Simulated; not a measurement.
**AlSi (doublet): inputs that go wrong at distance Si1–Al2 = 2.579 Å**

1 input is run for AlSi (doublet) as typed; the log has to tell whether the result can be used and what must change.

Computed with an electronic-structure code, Gaussian basis. Level: the settings change from run to run.

30 further runs of the same task are left out: 6 for a known fault of the program, 17 that didn't finish, 7 set aside as unsound or not needed.

**1. What is computed**

The geometry derives from a PBE0/def2-TZVP stationary point (not a proven minimum). One bond is set to the value named and the two fragments are kept rigid.

2 atoms, charge 0, spin multiplicity 2.

Atoms are counted from 1 here; the program's logs count them from 0.

Bond lengths: Si1–Al2 2.579 Å.

**2. Attempt 1**

Input file in.yaml:

```yaml
crystal:
  periodic: [false, false, false]
  atoms:
    - {symbol: Si, position_ang: [0.000000, 0.000000, 0.000000]}
    - {symbol: Al, position_ang: [0.000000, 0.000000, 1.364807]}
basis:
  gaussian: {orbitals: "6-31++G**", fitting: {mean_field: def2-universal-jkfit}}
magnetization: {spin_polarized: false, initial_magnetization: 1}
hamiltonian: {xc: {name: PBE}}
correlation: {method: bccd, electrons: outside_noble_gas}
accuracy: high
```

Command:

```sh
$ dft run in.yaml --threads 1 --pin off --events-out ev --progress --plain --max-ram 2393MiB
```

The log of the run, shortened:

```text
Functional definition: PBE
  name "PBE"
  cite "Perdew, Burke & Ernzerhof, Phys. Rev. Lett. 77, 3865 (1996) doi:10.1103/PhysRevLett.77.3865"
  parent pbe
[...]
256 factors; integrals over basis functions are off by at most 3.4e-2 eV
[...]
mean field -14446.46071305 eV, -530.8976390419 hartree, gradient 1.1e-8 eV, S^2 0.750000; 8 other end points of the search recorded, 0 dependent functions left out
[...]
10 core orbitals not correlated: weight in the atoms' cores, before any rotation towards them, 0.999 or more for the frozen orbitals, at most 0.000 for the correlated occupied ones
reference -14424.20371196 eV, -530.0797093381 hartree; 4, 3 occupied and 32, 33 virtual orbitals, 256 factors
second order -3.46270243 eV of doubles, -0.15547433 eV of singles
cycle   1  -3.97331171 eV  change   -3.6e-1 eV  update   6.8e-2
[...]
cycle  31  -4.16992262 eV  change  -5.3e-10 eV  update  5.1e-10
Total energy: -14428.37363458 eV, -530.2329511679 hartree
```

Run time: 18 s. Hardware: 1 thread of Arm Neoverse N1, shared host.

**Diagnosis.** The run converged, which proves nothing about the input. The coordinates are scaled by the bohr-ångström factor. The shortest distance is 1.36 Å, against 2.58 Å in the geometry of step 1. Its energy belongs to another geometry. Cure: restore the coordinates in ångström.

**3. How the runs ended**

```
attempt           level      ended                                                   cause  time
      1  BCCD/6-31++G**  converged  the coordinates are scaled by the bohr-ångström factor  18 s
```

1 converged. The input that converges on a wrong geometry or spin is the dangerous one: no error points at it, so geometry and ⟨S²⟩ have to be checked.
